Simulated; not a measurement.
**Al₂H (doublet): B97M-V, PBE0 over a scan of the distance Al1–Al2, cc-pVDZ**

How well do these functionals follow the top wave-function level for Al₂H (doublet) over a scan of the distance Al1–Al2?

The runs use an electronic-structure code, Gaussian basis; cc-pVDZ, all electrons in the functionals.

The runs, in order: B97M-V, PBE0, at 2.187 Å; 2.462 Å; 2.677 Å; 2.934 Å; 3.331 Å; 3.672 Å; 4.389 Å; 5.011 Å; 5.770 Å; 7.310 Å; 9.311 Å.

### Step 1. The system

The geometry derives from a PBE0/def2-TZVP stationary point (not a proven minimum). One bond is set to the value named and the two fragments are kept rigid.

3 atoms, charge 0, spin multiplicity 2.

Atoms are counted from 1 here; the program's logs count them from 0.

Bond lengths: Al1–Al2 2.677 Å, Al1–H3 1.619 Å. Angles: Al2–Al1–H3 180.0°.

As a file:

```xyz
3
charge 0, multiplicity 2
Al    0.00000    0.00000    0.35257
Al    0.00000    0.00000   -2.32437
H     0.00000    0.00000    1.97180
```

No dispersion term is added; B97M-V holds VV10 nonlocal correlation.

The geometry shown and the zero of energy belong to the point 2.677 Å. The yardstick, FCI, and other wave-function levels (R restricted, U unrestricted, valence and pair active spaces) come from earlier runs.

### Step 2. B97M-V, 2.187 Å

in.yaml

```yaml
crystal:
  periodic: [false, false, false]
  atoms:
    - {symbol: Al, position_ang: [0.000000, 0.000000, 0.189257]}
    - {symbol: Al, position_ang: [0.000000, 0.000000, -1.997743]}
    - {symbol: H, position_ang: [0.000000, 0.000000, 1.808487]}
basis:
  gaussian: {orbitals: cc-pVDZ}
magnetization: {spin_polarized: true, initial_magnetization: 1}
hamiltonian: {xc: {name: B97M-V}}
```

Run with:

```
> dft run in.yaml --threads 1 --pin off --events-out ev --progress --plain --max-ram 2816MiB --backend cpu
```

Output, cut to the lines that bear on the results:

```text
Functional definition: B97M-V
  name "B97M-V"
  cite "Mardirossian & Head-Gordon, J. Chem. Phys. 142, 074111 (2015) doi:10.1063/1.4907719"
  cite "Becke, J. Chem. Phys. 107, 8554 (1997) doi:10.1063/1.475007"
  cite "Vydrov & Van Voorhis, J. Chem. Phys. 133, 244103 (2010) doi:10.1063/1.3521275"
  # Of w^i u^j: cxij and so on, Table III.
[...]
  gx(w, u) = cx00 + cx01*u + cx02*u^2 + (cx10 + cx11*u)*w
  gss(w, u) = css00 + css02*u^2 + css10*w + (css32*w^3 + css42*w^4)*u^2
  gos(w, u) = cos00 + cos01*u + cos03*u^3 + cos10*w + cos32*w^3*u^2
[...]
      + integral(e_c_pw_mod_opposite_spin*gos(b97_w_opposite, b97_u_opposite)) + vv10(b, c)
406 factors; integrals over basis functions are off by at most 9.8e-4 eV
[...]
mean field -13203.60118446 eV, -485.2233938067 hartree, gradient 2.3e-5 eV, S^2 1.312132; 18 other end points of the search recorded, 0 dependent functions left out
reference -13203.60123233 eV, -485.2233955659 hartree; 14, 13 occupied and 27, 28 virtual orbitals, 406 factors
Total energy: -13203.60123233 eV, -485.2233955659 hartree
```

Wall time 19 s (1 thread of AMD EPYC 7R13, shared host).

From the report: ⟨S²⟩ of the determinant 1.312 (pure doublet: 0.75). The determinant is far from a pure spin state, so its energy mixes those of several spin states (harmless only where they are near-degenerate, as at dissociation).

### Step 3. B97M-V, 2.462 Å

in.yaml

```yaml
crystal:
  periodic: [false, false, false]
  atoms:
    - {symbol: Al, position_ang: [0.000000, 0.000000, 0.280923]}
    - {symbol: Al, position_ang: [0.000000, 0.000000, -2.181077]}
    - {symbol: H, position_ang: [0.000000, 0.000000, 1.900153]}
basis:
  gaussian: {orbitals: cc-pVDZ}
magnetization: {spin_polarized: true, initial_magnetization: 1}
hamiltonian: {xc: {name: B97M-V}}
```

Launched as before.

Output, cut to the lines that bear on the results:

```text
Functional definition: B97M-V
  name "B97M-V"
  cite "Mardirossian & Head-Gordon, J. Chem. Phys. 142, 074111 (2015) doi:10.1063/1.4907719"
  cite "Becke, J. Chem. Phys. 107, 8554 (1997) doi:10.1063/1.475007"
  cite "Vydrov & Van Voorhis, J. Chem. Phys. 133, 244103 (2010) doi:10.1063/1.3521275"
  # Of w^i u^j: cxij and so on, Table III.
[...]
  gx(w, u) = cx00 + cx01*u + cx02*u^2 + (cx10 + cx11*u)*w
  gss(w, u) = css00 + css02*u^2 + css10*w + (css32*w^3 + css42*w^4)*u^2
  gos(w, u) = cos00 + cos01*u + cos03*u^3 + cos10*w + cos32*w^3*u^2
[...]
      + integral(e_c_pw_mod_opposite_spin*gos(b97_w_opposite, b97_u_opposite)) + vv10(b, c)
406 factors; integrals over basis functions are off by at most 9.8e-4 eV
[...]
mean field -13204.38770203 eV, -485.2522977940 hartree, gradient 5.0e-6 eV, S^2 0.756377; 14 other end points of the search recorded, 0 dependent functions left out
reference -13204.38775138 eV, -485.2522996076 hartree; 14, 13 occupied and 27, 28 virtual orbitals, 406 factors
Total energy: -13204.38775138 eV, -485.2522996076 hartree
```

Run time: 15 s. Hardware: 1 thread of AMD EPYC 7R13, shared host.

From the report: ⟨S²⟩ of the determinant 0.756 (pure doublet: 0.75).

### Step 4. B97M-V, 2.677 Å

in.yaml

```yaml
crystal:
  periodic: [false, false, false]
  atoms:
    - {symbol: Al, position_ang: [0.000000, 0.000000, 0.352569]}
    - {symbol: Al, position_ang: [0.000000, 0.000000, -2.324369]}
    - {symbol: H, position_ang: [0.000000, 0.000000, 1.971799]}
basis:
  gaussian: {orbitals: cc-pVDZ}
magnetization: {spin_polarized: true, initial_magnetization: 1}
hamiltonian: {xc: {name: B97M-V}}
```

Launched as before.

Output, cut to the lines that bear on the results:

```text
Functional definition: B97M-V
  name "B97M-V"
  cite "Mardirossian & Head-Gordon, J. Chem. Phys. 142, 074111 (2015) doi:10.1063/1.4907719"
  cite "Becke, J. Chem. Phys. 107, 8554 (1997) doi:10.1063/1.475007"
  cite "Vydrov & Van Voorhis, J. Chem. Phys. 133, 244103 (2010) doi:10.1063/1.3521275"
  # Of w^i u^j: cxij and so on, Table III.
[...]
  gx(w, u) = cx00 + cx01*u + cx02*u^2 + (cx10 + cx11*u)*w
  gss(w, u) = css00 + css02*u^2 + css10*w + (css32*w^3 + css42*w^4)*u^2
  gos(w, u) = cos00 + cos01*u + cos03*u^3 + cos10*w + cos32*w^3*u^2
[...]
      + integral(e_c_pw_mod_opposite_spin*gos(b97_w_opposite, b97_u_opposite)) + vv10(b, c)
406 factors; integrals over basis functions are off by at most 1.0e-3 eV
[...]
mean field -13204.54085412 eV, -485.2579260298 hartree, gradient 1.3e-5 eV, S^2 0.756407; 8 other end points of the search recorded, 0 dependent functions left out
reference -13204.54090428 eV, -485.2579278730 hartree; 14, 13 occupied and 27, 28 virtual orbitals, 406 factors
Total energy: -13204.54090428 eV, -485.2579278730 hartree
```

It took 8 s on 1 thread of AMD EPYC 7R13, shared host.

From the report: ⟨S²⟩ of the determinant 0.756 (pure doublet: 0.75).

### Step 5. B97M-V, 2.934 Å

in.yaml

```yaml
crystal:
  periodic: [false, false, false]
  atoms:
    - {symbol: Al, position_ang: [0.000000, 0.000000, 0.438257]}
    - {symbol: Al, position_ang: [0.000000, 0.000000, -2.495743]}
    - {symbol: H, position_ang: [0.000000, 0.000000, 2.057487]}
basis:
  gaussian: {orbitals: cc-pVDZ}
magnetization: {spin_polarized: true, initial_magnetization: 1}
hamiltonian: {xc: {name: B97M-V}}
```

The command is unchanged.

Output, cut to the lines that bear on the results:

```text
Functional definition: B97M-V
  name "B97M-V"
  cite "Mardirossian & Head-Gordon, J. Chem. Phys. 142, 074111 (2015) doi:10.1063/1.4907719"
  cite "Becke, J. Chem. Phys. 107, 8554 (1997) doi:10.1063/1.475007"
  cite "Vydrov & Van Voorhis, J. Chem. Phys. 133, 244103 (2010) doi:10.1063/1.3521275"
  # Of w^i u^j: cxij and so on, Table III.
[...]
  gx(w, u) = cx00 + cx01*u + cx02*u^2 + (cx10 + cx11*u)*w
  gss(w, u) = css00 + css02*u^2 + css10*w + (css32*w^3 + css42*w^4)*u^2
  gos(w, u) = cos00 + cos01*u + cos03*u^3 + cos10*w + cos32*w^3*u^2
[...]
      + integral(e_c_pw_mod_opposite_spin*gos(b97_w_opposite, b97_u_opposite)) + vv10(b, c)
406 factors; integrals over basis functions are off by at most 1.0e-3 eV
[...]
mean field -13204.43736766 eV, -485.2541229723 hartree, gradient 1.2e-5 eV, S^2 0.756491; 4 other end points of the search recorded, 0 dependent functions left out
reference -13204.43741880 eV, -485.2541248517 hartree; 14, 13 occupied and 27, 28 virtual orbitals, 406 factors
Total energy: -13204.43741880 eV, -485.2541248517 hartree
```

Run time: 4.7 s. Hardware: 1 thread of AMD EPYC 7R13, shared host.

From the report: ⟨S²⟩ of the determinant 0.756 (pure doublet: 0.75).

From 2.677 Å: +10.0 kJ/mol.

### Step 6. B97M-V, 3.331 Å

in.yaml

```yaml
crystal:
  periodic: [false, false, false]
  atoms:
    - {symbol: Al, position_ang: [0.000000, 0.000000, 0.570590]}
    - {symbol: Al, position_ang: [0.000000, 0.000000, -2.760410]}
    - {symbol: H, position_ang: [0.000000, 0.000000, 2.189820]}
basis:
  gaussian: {orbitals: cc-pVDZ}
magnetization: {spin_polarized: true, initial_magnetization: 1}
hamiltonian: {xc: {name: B97M-V}}
```

Launched as before.

Output, cut to the lines that bear on the results:

```text
Functional definition: B97M-V
  name "B97M-V"
  cite "Mardirossian & Head-Gordon, J. Chem. Phys. 142, 074111 (2015) doi:10.1063/1.4907719"
  cite "Becke, J. Chem. Phys. 107, 8554 (1997) doi:10.1063/1.475007"
  cite "Vydrov & Van Voorhis, J. Chem. Phys. 133, 244103 (2010) doi:10.1063/1.3521275"
  # Of w^i u^j: cxij and so on, Table III.
[...]
  gx(w, u) = cx00 + cx01*u + cx02*u^2 + (cx10 + cx11*u)*w
  gss(w, u) = css00 + css02*u^2 + css10*w + (css32*w^3 + css42*w^4)*u^2
  gos(w, u) = cos00 + cos01*u + cos03*u^3 + cos10*w + cos32*w^3*u^2
[...]
      + integral(e_c_pw_mod_opposite_spin*gos(b97_w_opposite, b97_u_opposite)) + vv10(b, c)
406 factors; integrals over basis functions are off by at most 1.0e-3 eV
[...]
mean field -13204.08432517 eV, -485.2411489002 hartree, gradient 1.3e-5 eV, S^2 0.755868; 6 other end points of the search recorded, 0 dependent functions left out
reference -13204.08437791 eV, -485.2411508382 hartree; 14, 13 occupied and 27, 28 virtual orbitals, 406 factors
Total energy: -13204.08437791 eV, -485.2411508382 hartree
```

Run time: 7.5 s. Hardware: 1 thread of AMD EPYC 7R13, shared host.

From the report: ⟨S²⟩ of the determinant 0.756 (pure doublet: 0.75).

From 2.677 Å: +44.0 kJ/mol.

### Step 7. B97M-V, 3.672 Å

in.yaml

```yaml
crystal:
  periodic: [false, false, false]
  atoms:
    - {symbol: Al, position_ang: [0.000000, 0.000000, 0.684257]}
    - {symbol: Al, position_ang: [0.000000, 0.000000, -2.987743]}
    - {symbol: H, position_ang: [0.000000, 0.000000, 2.303487]}
basis:
  gaussian: {orbitals: cc-pVDZ}
magnetization: {spin_polarized: true, initial_magnetization: 1}
hamiltonian: {xc: {name: B97M-V}}
```

The command is unchanged.

Output, cut to the lines that bear on the results:

```text
Functional definition: B97M-V
  name "B97M-V"
  cite "Mardirossian & Head-Gordon, J. Chem. Phys. 142, 074111 (2015) doi:10.1063/1.4907719"
  cite "Becke, J. Chem. Phys. 107, 8554 (1997) doi:10.1063/1.475007"
  cite "Vydrov & Van Voorhis, J. Chem. Phys. 133, 244103 (2010) doi:10.1063/1.3521275"
  # Of w^i u^j: cxij and so on, Table III.
[...]
  gx(w, u) = cx00 + cx01*u + cx02*u^2 + (cx10 + cx11*u)*w
  gss(w, u) = css00 + css02*u^2 + css10*w + (css32*w^3 + css42*w^4)*u^2
  gos(w, u) = cos00 + cos01*u + cos03*u^3 + cos10*w + cos32*w^3*u^2
[...]
      + integral(e_c_pw_mod_opposite_spin*gos(b97_w_opposite, b97_u_opposite)) + vv10(b, c)
406 factors; integrals over basis functions are off by at most 1.0e-3 eV
[...]
mean field -13203.81409186 eV, -485.2312180093 hartree, gradient 1.3e-5 eV, S^2 0.755308; 11 other end points of the search recorded, 0 dependent functions left out
reference -13203.81414598 eV, -485.2312199980 hartree; 14, 13 occupied and 27, 28 virtual orbitals, 406 factors
Total energy: -13203.81414598 eV, -485.2312199980 hartree
```

Wall time 10 s (1 thread of AMD EPYC 7R13, shared host).

From the report: ⟨S²⟩ of the determinant 0.755 (pure doublet: 0.75).

From 2.677 Å: +70.1 kJ/mol.

### Step 8. B97M-V, 4.389 Å

in.yaml

```yaml
crystal:
  periodic: [false, false, false]
  atoms:
    - {symbol: Al, position_ang: [0.000000, 0.000000, 0.923257]}
    - {symbol: Al, position_ang: [0.000000, 0.000000, -3.465743]}
    - {symbol: H, position_ang: [0.000000, 0.000000, 2.542487]}
basis:
  gaussian: {orbitals: cc-pVDZ}
magnetization: {spin_polarized: true, initial_magnetization: 1}
hamiltonian: {xc: {name: B97M-V}}
```

Same command.

Output, cut to the lines that bear on the results:

```text
Functional definition: B97M-V
  name "B97M-V"
  cite "Mardirossian & Head-Gordon, J. Chem. Phys. 142, 074111 (2015) doi:10.1063/1.4907719"
  cite "Becke, J. Chem. Phys. 107, 8554 (1997) doi:10.1063/1.475007"
  cite "Vydrov & Van Voorhis, J. Chem. Phys. 133, 244103 (2010) doi:10.1063/1.3521275"
  # Of w^i u^j: cxij and so on, Table III.
[...]
  gx(w, u) = cx00 + cx01*u + cx02*u^2 + (cx10 + cx11*u)*w
  gss(w, u) = css00 + css02*u^2 + css10*w + (css32*w^3 + css42*w^4)*u^2
  gos(w, u) = cos00 + cos01*u + cos03*u^3 + cos10*w + cos32*w^3*u^2
[...]
      + integral(e_c_pw_mod_opposite_spin*gos(b97_w_opposite, b97_u_opposite)) + vv10(b, c)
406 factors; integrals over basis functions are off by at most 1.1e-3 eV
[...]
mean field -13203.51569294 eV, -485.2202520511 hartree, gradient 4.5e-6 eV, S^2 0.753364; 8 other end points of the search recorded, 0 dependent functions left out
reference -13203.51574970 eV, -485.2202541369 hartree; 14, 13 occupied and 27, 28 virtual orbitals, 406 factors
Total energy: -13203.51574970 eV, -485.2202541369 hartree
```

It took 8.5 s on 1 thread of AMD EPYC 7R13, shared host.

From the report: ⟨S²⟩ of the determinant 0.753 (pure doublet: 0.75).

From 2.677 Å: +98.9 kJ/mol.

### Step 9. B97M-V, 5.011 Å

in.yaml

```yaml
crystal:
  periodic: [false, false, false]
  atoms:
    - {symbol: Al, position_ang: [0.000000, 0.000000, 1.130590]}
    - {symbol: Al, position_ang: [0.000000, 0.000000, -3.880410]}
    - {symbol: H, position_ang: [0.000000, 0.000000, 2.749820]}
basis:
  gaussian: {orbitals: cc-pVDZ}
magnetization: {spin_polarized: true, initial_magnetization: 1}
hamiltonian: {xc: {name: B97M-V}}
```

The command is unchanged.

Output, cut to the lines that bear on the results:

```text
Functional definition: B97M-V
  name "B97M-V"
  cite "Mardirossian & Head-Gordon, J. Chem. Phys. 142, 074111 (2015) doi:10.1063/1.4907719"
  cite "Becke, J. Chem. Phys. 107, 8554 (1997) doi:10.1063/1.475007"
  cite "Vydrov & Van Voorhis, J. Chem. Phys. 133, 244103 (2010) doi:10.1063/1.3521275"
  # Of w^i u^j: cxij and so on, Table III.
[...]
  gx(w, u) = cx00 + cx01*u + cx02*u^2 + (cx10 + cx11*u)*w
  gss(w, u) = css00 + css02*u^2 + css10*w + (css32*w^3 + css42*w^4)*u^2
  gos(w, u) = cos00 + cos01*u + cos03*u^3 + cos10*w + cos32*w^3*u^2
[...]
      + integral(e_c_pw_mod_opposite_spin*gos(b97_w_opposite, b97_u_opposite)) + vv10(b, c)
406 factors; integrals over basis functions are off by at most 1.1e-3 eV
[...]
mean field -13203.40403752 eV, -485.2161487903 hartree, gradient 7.9e-6 eV, S^2 0.752963; 16 other end points of the search recorded, 0 dependent functions left out
reference -13203.40409646 eV, -485.2161509563 hartree; 14, 13 occupied and 27, 28 virtual orbitals, 406 factors
Total energy: -13203.40409646 eV, -485.2161509563 hartree
```

It took 15 s on 1 thread of AMD EPYC 7R13, shared host.

From the report: ⟨S²⟩ of the determinant 0.753 (pure doublet: 0.75).

From 2.677 Å: +109.7 kJ/mol.

### Step 10. B97M-V, 5.770 Å

in.yaml

```yaml
crystal:
  periodic: [false, false, false]
  atoms:
    - {symbol: Al, position_ang: [0.000000, 0.000000, 1.383590]}
    - {symbol: Al, position_ang: [0.000000, 0.000000, -4.386410]}
    - {symbol: H, position_ang: [0.000000, 0.000000, 3.002820]}
basis:
  gaussian: {orbitals: cc-pVDZ}
magnetization: {spin_polarized: true, initial_magnetization: 1}
hamiltonian: {xc: {name: B97M-V}}
```

Same command.

Output, cut to the lines that bear on the results:

```text
Functional definition: B97M-V
  name "B97M-V"
  cite "Mardirossian & Head-Gordon, J. Chem. Phys. 142, 074111 (2015) doi:10.1063/1.4907719"
  cite "Becke, J. Chem. Phys. 107, 8554 (1997) doi:10.1063/1.475007"
  cite "Vydrov & Van Voorhis, J. Chem. Phys. 133, 244103 (2010) doi:10.1063/1.3521275"
  # Of w^i u^j: cxij and so on, Table III.
[...]
  gx(w, u) = cx00 + cx01*u + cx02*u^2 + (cx10 + cx11*u)*w
  gss(w, u) = css00 + css02*u^2 + css10*w + (css32*w^3 + css42*w^4)*u^2
  gos(w, u) = cos00 + cos01*u + cos03*u^3 + cos10*w + cos32*w^3*u^2
[...]
      + integral(e_c_pw_mod_opposite_spin*gos(b97_w_opposite, b97_u_opposite)) + vv10(b, c)
406 factors; integrals over basis functions are off by at most 1.1e-3 eV
[...]
mean field -13203.34334244 eV, -485.2139182870 hartree, gradient 4.5e-6 eV, S^2 0.752825; 9 other end points of the search recorded, 0 dependent functions left out
reference -13203.34340353 eV, -485.2139205322 hartree; 14, 13 occupied and 27, 28 virtual orbitals, 406 factors
Total energy: -13203.34340353 eV, -485.2139205322 hartree
```

It took 11 s on 1 thread of AMD EPYC 7R13, shared host.

From the report: ⟨S²⟩ of the determinant 0.753 (pure doublet: 0.75).

From 2.677 Å: +115.5 kJ/mol.

### Step 11. B97M-V, 7.310 Å

in.yaml

```yaml
crystal:
  periodic: [false, false, false]
  atoms:
    - {symbol: Al, position_ang: [0.000000, 0.000000, 1.896923]}
    - {symbol: Al, position_ang: [0.000000, 0.000000, -5.413077]}
    - {symbol: H, position_ang: [0.000000, 0.000000, 3.516153]}
basis:
  gaussian: {orbitals: cc-pVDZ}
magnetization: {spin_polarized: true, initial_magnetization: 1}
hamiltonian: {xc: {name: B97M-V}}
```

Launched as before.

Output, cut to the lines that bear on the results:

```text
Functional definition: B97M-V
  name "B97M-V"
  cite "Mardirossian & Head-Gordon, J. Chem. Phys. 142, 074111 (2015) doi:10.1063/1.4907719"
  cite "Becke, J. Chem. Phys. 107, 8554 (1997) doi:10.1063/1.475007"
  cite "Vydrov & Van Voorhis, J. Chem. Phys. 133, 244103 (2010) doi:10.1063/1.3521275"
  # Of w^i u^j: cxij and so on, Table III.
[...]
  gx(w, u) = cx00 + cx01*u + cx02*u^2 + (cx10 + cx11*u)*w
  gss(w, u) = css00 + css02*u^2 + css10*w + (css32*w^3 + css42*w^4)*u^2
  gos(w, u) = cos00 + cos01*u + cos03*u^3 + cos10*w + cos32*w^3*u^2
[...]
      + integral(e_c_pw_mod_opposite_spin*gos(b97_w_opposite, b97_u_opposite)) + vv10(b, c)
406 factors; integrals over basis functions are off by at most 1.1e-3 eV
[...]
mean field -13203.31475273 eV, -485.2128676347 hartree, gradient 6.0e-6 eV, S^2 0.752801; 9 other end points of the search recorded, 0 dependent functions left out
reference -13203.31481902 eV, -485.2128700708 hartree; 14, 13 occupied and 27, 28 virtual orbitals, 406 factors
Total energy: -13203.31481902 eV, -485.2128700708 hartree
```

Run time: 13 s. Hardware: 1 thread of AMD EPYC 7R13, shared host.

From the report: ⟨S²⟩ of the determinant 0.753 (pure doublet: 0.75).

From 2.677 Å: +118.3 kJ/mol.

### Step 12. B97M-V, 9.311 Å

in.yaml

```yaml
crystal:
  periodic: [false, false, false]
  atoms:
    - {symbol: Al, position_ang: [0.000000, 0.000000, 2.563923]}
    - {symbol: Al, position_ang: [0.000000, 0.000000, -6.747077]}
    - {symbol: H, position_ang: [0.000000, 0.000000, 4.183153]}
basis:
  gaussian: {orbitals: cc-pVDZ}
magnetization: {spin_polarized: true, initial_magnetization: 1}
hamiltonian: {xc: {name: B97M-V}}
```

Same command.

Output, cut to the lines that bear on the results:

```text
Functional definition: B97M-V
  name "B97M-V"
  cite "Mardirossian & Head-Gordon, J. Chem. Phys. 142, 074111 (2015) doi:10.1063/1.4907719"
  cite "Becke, J. Chem. Phys. 107, 8554 (1997) doi:10.1063/1.475007"
  cite "Vydrov & Van Voorhis, J. Chem. Phys. 133, 244103 (2010) doi:10.1063/1.3521275"
  # Of w^i u^j: cxij and so on, Table III.
[...]
  gx(w, u) = cx00 + cx01*u + cx02*u^2 + (cx10 + cx11*u)*w
  gss(w, u) = css00 + css02*u^2 + css10*w + (css32*w^3 + css42*w^4)*u^2
  gos(w, u) = cos00 + cos01*u + cos03*u^3 + cos10*w + cos32*w^3*u^2
[...]
      + integral(e_c_pw_mod_opposite_spin*gos(b97_w_opposite, b97_u_opposite)) + vv10(b, c)
406 factors; integrals over basis functions are off by at most 1.1e-3 eV
[...]
mean field -13203.30943430 eV, -485.2126721861 hartree, gradient 3.3e-6 eV, S^2 0.752802; 9 other end points of the search recorded, 0 dependent functions left out
reference -13203.30950639 eV, -485.2126748353 hartree; 14, 13 occupied and 27, 28 virtual orbitals, 406 factors
Total energy: -13203.30950639 eV, -485.2126748353 hartree
```

Wall time 12 s (1 thread of AMD EPYC 7R13, shared host).

From the report: ⟨S²⟩ of the determinant 0.753 (pure doublet: 0.75).

From 2.677 Å: +118.8 kJ/mol.

### Step 13. PBE0, 2.187 Å

in.yaml

```yaml
crystal:
  periodic: [false, false, false]
  atoms:
    - {symbol: Al, position_ang: [0.000000, 0.000000, 0.189257]}
    - {symbol: Al, position_ang: [0.000000, 0.000000, -1.997743]}
    - {symbol: H, position_ang: [0.000000, 0.000000, 1.808487]}
basis:
  gaussian: {orbitals: cc-pVDZ}
magnetization: {spin_polarized: true, initial_magnetization: 1}
hamiltonian: {xc: {name: PBE0}}
output: {forces: true, orbitals: {seedname: orbitals}}
```

The command is unchanged.

Output, cut to the lines that bear on the results:

```text
Functional definition: PBE0
  name "PBE0"
  cite "Adamo & Barone, J. Chem. Phys. 110, 6158 (1999) doi:10.1063/1.478522"
  cite "Perdew, Burke & Ernzerhof, Phys. Rev. Lett. 77, 3865 (1996) doi:10.1103/PhysRevLett.77.3865"
  parent pbe
[...]
406 factors; integrals over basis functions are off by at most 9.8e-4 eV
[...]
mean field -13200.56754568 eV, -485.1119096376 hartree, gradient 1.8e-5 eV, S^2 1.455817; 15 other end points of the search recorded, 0 dependent functions left out
[...]
reference -13200.56757132 eV, -485.1119105801 hartree; 14, 13 occupied and 27, 28 virtual orbitals, 406 factors
WARN: the results are in doubt because the forces break the atoms' symmetry
Total energy: -13200.56757132 eV, -485.1119105801 hartree
Atom 0 at     0.000000     0.000000     0.189257 Å, force    -0.023421     0.000000     4.272644 eV/Å
Atom 1 at     0.000000     0.000000    -1.997743 Å, force     0.009964     0.000000    -4.199615 eV/Å
Atom 2 at     0.000000     0.000000     1.808487 Å, force     0.013456    -0.000000    -0.073029 eV/Å
Dipole moment:     0.008099     0.000000     0.159563 e Å
In doubt: the forces break the atoms' symmetry
```

It took 6.5 s on 1 thread of AMD EPYC 7R13, shared host.

From the report: ⟨S²⟩ of the determinant 1.456 (pure doublet: 0.75). The determinant is far from a pure spin state, so its energy mixes those of several spin states (harmless only where they are near-degenerate, as at dissociation). The program marks this result as in doubt; its last lines say why.

[end of part 1 of 2]
